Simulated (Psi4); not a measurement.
**PBE/aug-cc-pVDZ run of SiH3Cl (chlorosilane)**

What is the energy change on altering one bond length of SiH3Cl (chlorosilane) at PBE/aug-cc-pVDZ? 

The calculation is run with Psi4 1.11.

9 further runs of the same task are left out: 7 that didn't finish, 2 set aside as unsound or not needed.

**Experimental background.**

NIST CCCBDB quotes, for the gas: dipole moment 1.31 D.

The runs below are set against these values where they give the same quantity.

## (1) The structure to begin with

The species is SiH3Cl (5 atoms), meant as a singlet with charge 0. SMILES: `[SiH3]Cl`. Geometry: relaxed at PBE0-D4/def2-TZVP.

Bond lengths: Si1–Cl2 2.054 Å, Si1–H3 1.481 Å, Si1–H4 1.481 Å, Si1–H5 1.481 Å. Angles: Cl2–Si1–H3 108.5°, Cl2–Si1–H4 108.5°, Cl2–Si1–H5 108.5°, H3–Si1–H4 110.4°, H3–Si1–H5 110.4°, H4–Si1–H5 110.4°.

## (2) Energy and forces at PBE/aug-cc-pVDZ

File clh3si.inp:

```
memory 1600 mb

molecule molecule1 {
  0 1
  Si    -0.21164933     0.03514891    -0.05839254
  Cl     3.47388353    -0.97037436     0.62342065
  H     -1.79694057    -0.92275327     2.03920346
  H     -1.01043656    -1.10681259    -2.48480088
  H     -0.36055974     2.82589645    -0.19785433
  units au
  symmetry c1
}

set {
  basis                aug-cc-pVDZ
  puream               true
  e_convergence        1e-09
  d_convergence        1e-08
  scf_type             pk
  dft_radial_points    99
  dft_spherical_points 590
}

energy_value, wavefunction = gradient("pbe", return_wfn=True)
oeprop(wavefunction, "QUADRUPOLE", "DIPOLE", "LOWDIN_CHARGES")
```

Command:

```
psi4 -n 1 clh3si.inp clh3si.out
```

clh3si.out:

```text
[...]
  Running in c1 symmetry.
[...]
  Nuclear repulsion =   86.337218276030725
[...]
  Multiplicity = 1
[...]
  Nalpha       = 17
  Nbeta        = 17
[...]
    Number of basis functions: 81
[...]
   @RKS iter   1:  -751.11158441780151   -1.59667e-01   3.73280e-03 DIIS/ADIIS
[...]
   @RKS iter  10:  -751.18287118628177   -3.18323e-12   8.27053e-10 DIIS
[...]
    Orbital Energies [Eh]
    ---------------------
    Doubly Occupied:
       1A   -100.679347     2A    -65.472258     3A     -9.180475
       4A     -7.002478     5A     -6.995038     6A     -6.995038
       7A     -5.101036     8A     -3.515196     9A     -3.510858
      10A     -3.510858    11A     -0.761962    12A     -0.503329
      13A     -0.359575    14A     -0.346423    15A     -0.346416
      16A     -0.281610    17A     -0.281605
[...]
  @RKS Final Energy:  -751.18287118628177
   => Energetics <=
    Nuclear Repulsion Energy =             86.3372182760307254
    One-Electron Energy =               -1210.0182833073536131
    Two-Electron Energy =                 422.4162249844953863
    DFT Exchange-Correlation Energy =     -49.9180311394541434
    Empirical Dispersion Energy =           0.0000000000000000
    VV10 Nonlocal Energy =                  0.0000000000000000
    Total Energy =                       -751.1828711862817727
[...]
  -Total Gradient:
     Atom            X                  Y                   Z
    ------   -----------------  -----------------  -----------------
       1        0.010579304480    -0.002875075212     0.001923931570
       2       -0.017102856127     0.004664583427    -0.003161318930
       3        0.004214409311     0.002678636007    -0.005806161378
       4        0.002054395318     0.003201742970     0.006686971120
       5        0.000256146986    -0.007670125561     0.000356775076
[...]
 Multipole Moments:
 ------------------------------------------------------------------------------------
     Multipole            Electronic (a.u.)      Nuclear  (a.u.)        Total (a.u.)
 ------------------------------------------------------------------------------------
 L = 1.  Multiply by 2.5417464519 to convert [e a0] to [Debye]
 Dipole X            :          4.4992445           -4.9863141           -0.4870696
 Dipole Y            :         -1.2274013            1.3603234            0.1329221
 Dipole Z            :          0.8321296           -0.9222995           -0.0901698
 Magnitude           :                                                    0.5128701
 L = 2.  Multiply by 1.3450342976 to convert [e a0^2] to [Debye ang]
 Quadrupole XX       :       -148.6875592          128.5081609          -20.1793983
 Quadrupole XY       :         31.9994102          -32.1795467           -0.1801365
[...]
```

Run time: 52 s. Hardware: 1 thread of Intel Xeon Platinum 8259CL at 2.50GHz (Skylake/Cascade Lake), shared host; peak memory 1 GiB.

## (3) The distorted shape: a single-point energy at PBE/aug-cc-pVDZ

File job.in:

```
memory 1.6 GB

molecule {
  0 1
  Si    -0.017442    -1.753530     0.057658
  Cl     1.932858    -2.285630     0.418458
  H     -0.856342    -2.260430     1.167658
  H     -0.440142    -2.357830    -1.226342
  H     -0.190800     1.495400    -0.104700
  symmetry c1
  no_reorient
  no_com
}

set basis aug-cc-pVDZ
set puream true
set e_convergence 1e-09
set d_convergence 1e-08
set scf_type pk
set dft_radial_points 99
set dft_spherical_points 590

e, wfn = energy('pbe', return_wfn=True)
oeprop(wfn, 'MULLIKEN_CHARGES', 'DIPOLE', 'QUADRUPOLE')
print_variables()
```

Command:

```
psi4 job.in job.out -n 1
```

job.out:

```text
[...]
  Running in c1 symmetry.
[...]
  Nuclear repulsion =   82.380996144496052
[...]
  Multiplicity = 1
[...]
  Nalpha       = 17
  Nbeta        = 17
[...]
    Number of basis functions: 81
[...]
   @RKS iter   1:  -750.83578417495391   -3.50078e-02   5.14416e-03 ADIIS/DIIS
[...]
   @RKS iter  13:  -751.03581529901919   -2.59547e-10   3.16947e-09 DIIS
[...]
    Orbital Energies [Eh]
    ---------------------
    Doubly Occupied:
       1A   -100.707312     2A    -65.517252     3A     -9.207793
       4A     -7.029740     5A     -7.023130     6A     -7.021886
       7A     -5.141084     8A     -3.555190     9A     -3.552957
      10A     -3.549939    11A     -0.785648    12A     -0.510818
      13A     -0.381339    14A     -0.368798    15A     -0.331042
      16A     -0.303723    17A     -0.218869
[...]
  @RKS Final Energy:  -751.03581529901919
   => Energetics <=
    Nuclear Repulsion Energy =             82.3809961444960521
    One-Electron Energy =               -1201.2048537714922531
    Two-Electron Energy =                 417.5326331801362016
    DFT Exchange-Correlation Energy =     -49.7445908521591846
    Empirical Dispersion Energy =           0.0000000000000000
    VV10 Nonlocal Energy =                  0.0000000000000000
    Total Energy =                       -751.0358152990191911
[...]
 Multipole Moments:
 ------------------------------------------------------------------------------------
     Multipole            Electronic (a.u.)      Nuclear  (a.u.)        Total (a.u.)
 ------------------------------------------------------------------------------------
 L = 1.  Multiply by 2.5417464519 to convert [e a0] to [Debye]
 Dipole X            :        -59.0759835           58.8217205           -0.2542629
 Dipole Y            :        124.8851700         -125.7196808           -0.8345107
 Dipole Z            :        -14.6700692           14.6597658           -0.0103034
 Magnitude           :                                                    0.8724471
 L = 2.  Multiply by 1.3450342976 to convert [e a0^2] to [Debye ang]
 Quadrupole XX       :       -251.8559883          230.2575863          -21.5984019
 Quadrupole XY       :        258.4243672         -257.0674588            1.3569084
[...]
  Mulliken Charges: (a.u.)
   Center  Symbol    Alpha    Beta     Spin     Total
       1    SI     7.08405  7.08405  0.00000 -0.16810
       2    CL     8.62480  8.62480  0.00000 -0.24961
       3     H     0.36120  0.36120  0.00000  0.27759
       4     H     0.36116  0.36116  0.00000  0.27769
       5     H     0.56879  0.56879  0.00000 -0.13758
   Total alpha = 17.00000, Total beta = 17.00000, Total charge = -0.00000
  Variable Map:
  ----------------------------------------------------------------------------
  "CURRENT ENERGY"              =>    -751.035815299019
[...]
```

Wall time 28 s (1 thread of Intel Xeon Platinum 8259CL at 2.50GHz (Skylake/Cascade Lake), shared host); peak memory 1 GiB.

## (4) Outcome

At PBE/aug-cc-pVDZ:

| quantity | value |
| --- | --- |
| first shape: total energy | -751.18287 Eh |
| first shape: dipole moment | 1.30 D |
| first shape: HOMO energy | -7.66 eV |
| first shape: LUMO energy | -1.19 eV |
| first shape: HOMO–LUMO gap | 6.48 eV |
| first shape: largest force on an atom | 0.926 eV/Å |
| distorted shape: total energy | -751.03582 Eh |
| distorted shape: dipole moment | 2.22 D |
| distorted shape: HOMO energy | -5.96 eV |
| distorted shape: LUMO energy | -4.66 eV |
| distorted shape: HOMO–LUMO gap | 1.30 eV |
| energy change with the Si1–H5 bond stretched from 1.481 to 3.258 Å | 4.002 eV |

One bond (distorted shape) is far stretched, which a spin-restricted single reference describes badly; a broken-symmetry solution may lie lower. With the Si1–H5 bond stretched from 1.481 to 3.258 Å the energy rises by 4.00 eV (386 kJ/mol). The first shape isn't relaxed at this level, so the change isn't measured from a minimum. A restricted reference can't describe the breaking bond well at this length. The largest force (first shape) is 0.93 eV/Å: the shape isn't a stationary point for this species at this level. Experiment gives 1.31 D for the dipole moment (NIST CCCBDB), so the computed value is within 0.01 D.
